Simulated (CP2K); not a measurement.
**HNC (hydrogen isocyanide): HF/3-21G**

What is the vertical electron affinity of HNC (hydrogen isocyanide) at HF/3-21G? 

The results are computed with CP2K 2026.2.

**What was measured.**

NIST CCCBDB quotes, for the gas: dipole moment 3.05 D.

How close the calculation comes is told below.

### Step 1. Starting point

HNC: 3 atoms, total charge 0, spin state singlet. As SMILES, `[C-]#[NH+]`. The coordinates come from a PBE0-D4/def2-TZVP relaxation.

Bond lengths: C1–N2 1.163 Å, N2–H3 0.997 Å. Angles: C1–N2–H3 180.0°.

### Step 2. The energy at HF/3-21G

Contents of gas.inp:

```
&GLOBAL
    PROJECT_NAME gas
    RUN_TYPE ENERGY
    PRINT_LEVEL MEDIUM
&END GLOBAL

&FORCE_EVAL
    METHOD Quickstep
    &DFT
        BASIS_SET_FILE_NAME ./3_21g.basis
        POTENTIAL_FILE_NAME POTENTIAL
        # Quickstep
        &QS
            METHOD GAPW
            EPS_DEFAULT 1.0E-10
        &END QS
        # plane-wave cutoff in Ry
        &MGRID
            CUTOFF 280
            REL_CUTOFF 50
            NGRIDS 4
        &END MGRID
        &POISSON
            PERIODIC NONE
            POISSON_SOLVER WAVELET
        &END POISSON
        # SCF settings
        &SCF
            SCF_GUESS ATOMIC
            EPS_SCF 1.0E-07
            MAX_SCF 100
            ADDED_MOS 3
            &DIAGONALIZATION
                ALGORITHM STANDARD
            &END DIAGONALIZATION
            &MIXING
                METHOD DIRECT_P_MIXING
                ALPHA 0.4
            &END MIXING
        &END SCF
        # functional
        &XC
            &XC_FUNCTIONAL NONE
            &END XC_FUNCTIONAL
            # exact exchange
            &HF
                FRACTION 1
                &SCREENING
                    EPS_SCHWARZ 1.0E-10
                &END SCREENING
                &MEMORY
                    MAX_MEMORY 1050
                &END MEMORY
            &END HF
        &END XC
        &PRINT
            &MOMENTS
                PERIODIC F
                REFERENCE COM
                MAX_MOMENT 1
            &END MOMENTS
            &MO ON
                ENERGIES T
                OCCUPATION_NUMBERS T
                NDIGITS 6
                &EACH
                    QS_SCF 0
                &END EACH
                ADD_LAST NUMERIC
            &END MO
            &LOWDIN ON
            &END LOWDIN
            &HIRSHFELD OFF
            &END HIRSHFELD
            &MO_MOLDEN ON
                NDIGITS 8
            &END MO_MOLDEN
        &END PRINT
    &END DFT
    # structure
    &SUBSYS
        &CELL
            ABC 11.7 11.7 11.7
            PERIODIC NONE
        &END CELL
        &COORD
            C     -0.623470     0.883520    -0.241540
            N      0.031410    -0.044070     0.012200
            H      0.592060    -0.839450     0.229340
        &END COORD
        &TOPOLOGY
            &CENTER_COORDINATES
            &END CENTER_COORDINATES
        &END TOPOLOGY
        &KIND C
            BASIS_SET 3-21G
            POTENTIAL ALL
            LEBEDEV_GRID 194
            RADIAL_GRID 100
        &END KIND
        &KIND N
            BASIS_SET 3-21G
            POTENTIAL ALL
            LEBEDEV_GRID 194
            RADIAL_GRID 100
        &END KIND
        &KIND H
            BASIS_SET 3-21G
            POTENTIAL ALL
            LEBEDEV_GRID 194
            RADIAL_GRID 100
        &END KIND
    &END SUBSYS
&END FORCE_EVAL
```

The run is started by

```sh
$ OMP_NUM_THREADS=1 cp2k.psmp -i gas.inp > gas.out 2>&1
```

The log of the run:

```text
CP2K| version string:                                       CP2K version 2026.2
[...]
 GLOBAL| Method name                                                        CP2K
[...]
 GLOBAL| Run type                                                         ENERGY
[...]
 DFT| Spin restricted Kohn-Sham (RKS) calculation                            RKS
 DFT| Multiplicity                                                             1
[...]
 DFT| Charge                                                                   0
[...]
 QS| Method:                                                                GAPW
[...]
 QS| Density cutoff [a.u.]:                                                140.0
[...]
 QS| Relative density cutoff [a.u.]:                                        25.0
[...]
                             - Atoms:                                          3
[...]
                             - Spherical basis functions:                     20
[...]
 Number of electrons:                                                         14
[...]
     1 P_Mix/Diag. 0.40E+00    0.9     0.52100216       -92.6784840222 -9.27E+01
[...]
    14 DIIS/Diag.  0.12E-06    0.5     0.00000010       -92.3402866876 -2.56E-13
  *** SCF run converged in    14 steps ***
[...]
  Overlap energy of the core charge distribution:               0.00002361560412
  Self energy of the core charge distribution:                -78.32279732110520
  Core Hamiltonian energy:                                    -14.10662935795025
  Hartree energy:                                              28.58237800173338
  Exchange-correlation energy:                                  0.00000000000000
  Hartree-Fock Exchange energy:                               -12.02234925569483
[...]
                     Mulliken Population Analysis
 #  Atom  Element  Kind  Atomic population                           Net charge
       1     C        1          5.634809                              0.365191
       2     N        2          7.794623                             -0.794623
       3     H        3          0.570568                              0.429432
 # Total charge                             14.000000                 -0.000000
[...]
  Dipole moment [Debye]
    X=  0.1589685E+01 Y= -0.2254869E+01 Z=  0.6157122E+00  Total=      2.8267706
 ENERGY| Total FORCE_EVAL ( QS ) energy [hartree]            -92.340286687569318
[...]
```

It took 8.1 s on 1 thread of Arm Neoverse V2, shared host; peak memory 0.71 GiB.

### Step 3. The doublet anion

Contents of run.inp:

```
&GLOBAL
  PROJECT_NAME run
  RUN_TYPE ENERGY
  PRINT_LEVEL MEDIUM
&END

&FORCE_EVAL
  METHOD Quickstep
  &DFT
    BASIS_SET_FILE_NAME ./3_21g.basis
    POTENTIAL_FILE_NAME POTENTIAL
    CHARGE -1
    MULTIPLICITY 2
    UKS T
    &QS
      METHOD GAPW
      EPS_DEFAULT 1.0E-10
    &END
    &MGRID
      CUTOFF 280
      REL_CUTOFF 50
      NGRIDS 4
    &END
    &POISSON
      PERIODIC NONE
      POISSON_SOLVER WAVELET
    &END
    &SCF
      SCF_GUESS ATOMIC
      EPS_SCF 1.0E-06
      MAX_SCF 40
      &OT
        MINIMIZER DIIS
        PRECONDITIONER FULL_SINGLE_INVERSE
      &END
      &OUTER_SCF
        EPS_SCF 1.0E-06
        MAX_SCF 10
      &END
    &END
    &XC
      &XC_FUNCTIONAL NONE
      &END
      &HF
        FRACTION 1
        &SCREENING
          EPS_SCHWARZ 1.0E-10
        &END
        &MEMORY
          MAX_MEMORY 1050
        &END
      &END
    &END
    &PRINT
      &MOMENTS
        PERIODIC F
        REFERENCE COM
        MAX_MOMENT 1
      &END
      &MO_CUBES
        NLUMO 1
        NHOMO -1
        WRITE_CUBE F
      &END
      &LOWDIN ON
      &END
      &HIRSHFELD OFF
      &END
    &END
  &END
  &SUBSYS
    &CELL
      ABC 11.7 11.7 11.7
      PERIODIC NONE
    &END
    &COORD
      UNIT bohr
      C     -1.1781875     1.6696108    -0.4564444
      N      0.0593563    -0.0832802     0.0230547
      H      1.1188312    -1.5863306     0.4333898
    &END
    &TOPOLOGY
      &CENTER_COORDINATES
      &END
    &END
    &KIND C
      BASIS_SET 3-21G
      POTENTIAL ALL
      LEBEDEV_GRID 194
      RADIAL_GRID 100
    &END
    &KIND N
      BASIS_SET 3-21G
      POTENTIAL ALL
      LEBEDEV_GRID 194
      RADIAL_GRID 100
    &END
    &KIND H
      BASIS_SET 3-21G
      POTENTIAL ALL
      LEBEDEV_GRID 194
      RADIAL_GRID 100
    &END
  &END
&END
```

The run is started by

```sh
$ OMP_NUM_THREADS=1 cp2k.psmp -i run.inp > run.out 2>&1
```

The log of the run:

```text
CP2K| version string:                                       CP2K version 2026.2
[...]
 GLOBAL| Method name                                                        CP2K
[...]
 GLOBAL| Run type                                                         ENERGY
[...]
 DFT| Spin unrestricted (spin-polarized) Kohn-Sham calculation               UKS
 DFT| Multiplicity                                                             2
[...]
 DFT| Charge                                                                  -1
[...]
 QS| Method:                                                                GAPW
[...]
 QS| Density cutoff [a.u.]:                                                140.0
[...]
 QS| Relative density cutoff [a.u.]:                                        25.0
[...]
                             - Atoms:                                          3
[...]
                             - Spherical basis functions:                     20
[...]
 Number of electrons:                                                          8
[...]
     1 OT DIIS     0.80E-01    1.1     0.59365296       -90.8084275993 -9.08E+01
[...]
    10 OT DIIS     0.80E-01    0.7     0.00000077       -92.1525838468 -2.55E-10
  *** SCF run converged in    10 steps ***
[...]
  Overlap energy of the core charge distribution:               0.00002361562601
  Self energy of the core charge distribution:                -78.32279732110520
  Core Hamiltonian energy:                                    -13.40279351207599
  Hartree energy:                                              28.37106698074425
  Exchange-correlation energy:                                  0.00000000000000
  Hartree-Fock Exchange energy:                               -12.40951591749030
[...]
                     Mulliken Population Analysis
 #  Atom  Element  Kind  Atomic population (alpha,beta) Net charge  Spin moment
       1     C        1         3.569613     2.720955    -0.290568     0.848658
       2     N        2         4.079519     3.892680    -0.972199     0.186838
       3     H        3         0.350868     0.386364     0.262767    -0.035496
 # Total charge and spin        8.000000     7.000000    -1.000000     1.000000
[...]
  Dipole moment [Debye]
    X=  0.2240791E+01 Y= -0.3177077E+01 Z=  0.8681086E+00  Total=      3.9835375
[...]
 HOMO - LUMO gap [eV] :   16.279535
 ENERGY| Total FORCE_EVAL ( QS ) energy [hartree]            -92.152583846778725
[...]
```

It took 91 s on 1 thread of Arm Neoverse V2, shared host; peak memory 0.75 GiB.

### Step 4. Summary of results

Level: HF/3-21G.

```
                                         quantity         value
                        singlet HNC: total energy  -92.34029 Eh
                       singlet HNC: dipole moment        2.83 D
                         singlet HNC: HOMO energy     -12.87 eV
                         singlet HNC: LUMO energy       5.88 eV
                       singlet HNC: HOMO–LUMO gap      18.75 eV
                      doublet anion: total energy  -92.15258 Eh
doublet anion: HOMO energy (highest over α and β)       4.29 eV
 doublet anion: LUMO energy (lowest over α and β)      14.13 eV
                              doublet anion: ⟨S²⟩         0.756
vertical electron affinity (to the doublet anion)     -5.108 eV
```

What this shows: The anion lies 5.11 eV (118 kcal/mol) above the neutral: the electron isn't bound at this level, and such a value depends on the basis. Without diffuse functions anions come out too high. Hartree–Fock misses the correlation that binds many anions. At HF/3-21G: The measured dipole moment is 3.05 D (NIST CCCBDB); the computed value is 0.22 D (7 %) too low. The HOMO (doublet anion) lies at positive energy, 4.29 eV: the electron is unbound at this level or held by a compact basis; values depend on the basis.
